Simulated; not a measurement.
According to the unnamed program at the PBE level (PAW), WS2 in the hexagonal phase (P6_3/mmc; W on 2c, S on 4f) relaxes to a = 3.188 Å, c = 14.850 Å. W has 6 nearest neighbours from 2.42 Å (trigonal prismatic); S has 3 nearest neighbours from 2.42 Å (trigonal pyramidal). Its formation energy from the elements is -0.83 eV/atom, with no fitted shifts.

The Kohn–Sham gap is 1.63 eV (indirect). The valence maximum lies at Γ and the conduction minimum at K (2 equivalent valleys). The hole mass is 0.86, 1.5, 1.5 mₑ (principal values).

Measured, for comparison: gap (eV) 1.35 [bulk 2H; room temperature; as given in Carlos M. O. Bastos, Rafael Besse, Juarez L. F. Da Silva et al., Physical Review Materials (2019), arXiv:1903.08112] against 1.63 (no spin–orbit coupling); a (Å) 3.153 [room temperature; 300 K; as given in arXiv:1605.07067] against 3.188; c (Å) 12.323 [room temperature; 300 K; as given in arXiv:1605.07067] against 14.850 (so far off that another phase or state, or a fault of the measured value, is possible). The calculation is for a static lattice.

The PBE relaxation kept the symmetry of its start. No spin polarisation was allowed. The volume lies over 15 % above that of the usual cell of this phase: another minimum, or an error of the functional. A crystal of weakly bound layers computed without a dispersion correction: the cell and the soft elastic constants depend strongly on that. The references are the lowest solids computed at this level, not always the standard phases. Spin–orbit coupling is left out wherever it is not named.

Potentials: the later of the program's two PAW sets.
